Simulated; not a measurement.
We consider TlInTe₂ (I4/mcm, No. 140), described by LDA (plane waves, PAW).

Numerical settings: plane-wave cutoff 520 eV, 6×6×6 k mesh, Fermi–Dirac smearing 0.01 eV, scalar-relativistic PAW data made under PBE.

Cell (measured lattice):

```yaml
crystal:
  lattice:
    - [-4.24700, 4.24700, 3.59050]
    - [4.24700, -4.24700, 3.59050]
    - [4.24700, 4.24700, -3.59050]
  atoms:
    - { symbol: Tl, position: [0.25000, 0.25000, 0.00000] }
    - { symbol: Tl, position: [0.75000, 0.75000, 0.00000] }
    - { symbol: In, position: [0.75000, 0.25000, 0.50000] }
    - { symbol: In, position: [0.25000, 0.75000, 0.50000] }
    - { symbol: Te, position: [0.68130, 0.18130, 0.86260] }
    - { symbol: Te, position: [0.18130, 0.31870, 0.50000] }
    - { symbol: Te, position: [0.31870, 0.81870, 0.13740] }
    - { symbol: Te, position: [0.81870, 0.68130, 0.50000] }
```

Problem. Predict the band gap, smallest direct gap on the k points sampled and direct gap at Γ.

Solution. 
* **band gap**: 0.28 eV
* **smallest direct gap on the k points sampled**: 0.50 eV
* **direct gap at Γ**: 2.33 eV

Measured, for comparison: band gap 0.75 ± 0.05 eV (temperature not stated, midpoint of the printed range, thermal gap, spread of authors; as tabulated in arXiv:0804.1639).

Note: cell and atoms aren't relaxed at this level (largest force component 0.03 eV/Å, pressure -1.9 GPa).

Spin–orbit coupling is not included; it can close the smallest gap of 0.28 eV.

Cost on a shared machine: very roughly 2.5 core-minutes.

The program is a first-principles code.
